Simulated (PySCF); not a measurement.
CH$_{4}$, charge -1, doublet, at the geometry of the source list (a state made from the parent by changing its charge; the spin is typed, not shown lowest) (in this run its highest filled SCF level lies above zero, so its values depend strongly on the basis, on diffuse functions most of all); DF-BLYP/cc-pVDZ in PySCF.

The PySCF input:
```python
from pyscf import gto, scf, dft

mol = gto.M(
    atom='''
C    -0.000000   -0.000000    0.000000
H    -0.706400   -0.282000   -0.768700
H     0.115100    1.075200    0.007000
H    -0.364700   -0.329700    0.963100
H     0.956000   -0.463500   -0.201400
''',
    basis='cc-pvdz',
    charge=-1,
    spin=1,
    verbose=4,
)

mf = dft.UKS(mol)
mf.xc = 'blyp'
mf = mf.density_fit(auxbasis='def2-universal-jkfit')
mf.kernel()
```

Q: What does PySCF print? Leave out banner, timings and long lists.

A: 
```
PySCF version 2.14.0

[INPUT] verbose = 4
[INPUT] num. atoms = 5
[INPUT] num. electrons = 11
[INPUT] charge = -1
[INPUT] spin (= nelec alpha-beta = 2S) = 1
[INPUT] symmetry False subgroup None
[INPUT] Mole.unit = angstrom
[INPUT] Symbol           X                Y                Z      unit          X                Y                Z       unit  Magmom
[INPUT]  1 C      0.000000000000   0.000000000000   0.000000000000 AA    0.000000000000   0.000000000000   0.000000000000 Bohr   0.0
[INPUT]  2 H     -0.706400000000  -0.282000000000  -0.768700000000 AA   -1.334902534393  -0.532902767127  -1.452632471953 Bohr   0.0
[INPUT]  3 H      0.115100000000   1.075200000000   0.007000000000 AA    0.217507476937   2.031833529132   0.013228082872 Bohr   0.0
[INPUT]  4 H     -0.364700000000  -0.329700000000   0.963100000000 AA   -0.689183117629  -0.623042703269   1.819995230569 Bohr   0.0
[INPUT]  5 H      0.956000000000  -0.463500000000  -0.201400000000 AA    1.806578175084  -0.875888058736  -0.380590841487 Bohr   0.0

nuclear repulsion = 13.5427098378268
number of shells = 17
number of NR pGTOs = 54
number of NR cGTOs = 34
basis = cc-pvdz
ecp = {}

******** <class 'pyscf.df.df_jk.DFUKS'> ********
method = DFUKS
initial guess = minao
damping factor = 0
level_shift factor = 0
DIIS = <class 'pyscf.scf.diis.CDIIS'>
diis_start_cycle = 1
diis_space = 8
diis_damp = 0
SCF conv_tol = 1e-09
SCF conv_tol_grad = None
SCF max_cycles = 50
direct_scf = False
number electrons alpha = 6  beta = 5
XC library pyscf.dft.libxc version 7.1.2
    S. Lehtola, C. Steigemann, M. J. T. Oliveira, and M. A. L. Marques,  SoftwareX 7, 1–5 (2018)
XC functionals = blyp
    A. D. Becke,  Phys. Rev. A 38, 3098 (1988)
    C. Lee, W. Yang, and R. G. Parr,  Phys. Rev. B 37, 785 (1988)
    B. Miehlich, A. Savin, H. Stoll, and H. Preuss,  Chem. Phys. Lett. 157, 200 (1989)
radial grids:
    Treutler-Ahlrichs [JCP 102, 346 (1995); DOI:10.1063/1.469408] (M4) radial grids

becke partition: Becke, JCP 88, 2547 (1988); DOI:10.1063/1.454033
pruning grids: <function nwchem_prune>
grids dens level: 3
symmetrized grids: False
atomic radii adjust function: <function treutler_atomic_radii_adjust>
small_rho_cutoff = 0
Set gradient conv threshold to 3.16228e-05
tot grids = 53352
init E= -40.2922469197134

cycle= 1 E= -40.2361996061499  delta_E= 0.056  |g|= 0.373  |ddm|= 6.27
cycle= 2 E= -40.1169241126364  delta_E= 0.119  |g|= 0.578  |ddm|= 3.35
cycle= 3 E= -40.3220005554234  delta_E= -0.205  |g|= 0.00564  |ddm|= 1.56
cycle= 4 E= -40.3220247573303  delta_E= -2.42e-05  |g|= 0.000637  |ddm|= 0.0321
cycle= 5 E= -40.3220250421016  delta_E= -2.85e-07  |g|= 0.000109  |ddm|= 0.000912
cycle= 6 E= -40.3220250564341  delta_E= -1.43e-08  |g|= 2.84e-05  |ddm|= 0.000508
cycle= 7 E= -40.322025057522  delta_E= -1.09e-09  |g|= 2.59e-06  |ddm|= 7.79e-05
cycle= 8 E= -40.3220250575285  delta_E= -6.54e-12  |g|= 1.85e-06  |ddm|= 4.84e-05
Extra cycle  E= -40.3220250575277  delta_E= 8.53e-13  |g|= 2.09e-06  |ddm|= 5.53e-05
converged SCF energy = -40.3220250575277  <S^2> = 0.75052207  2S+1 = 2.000522
```
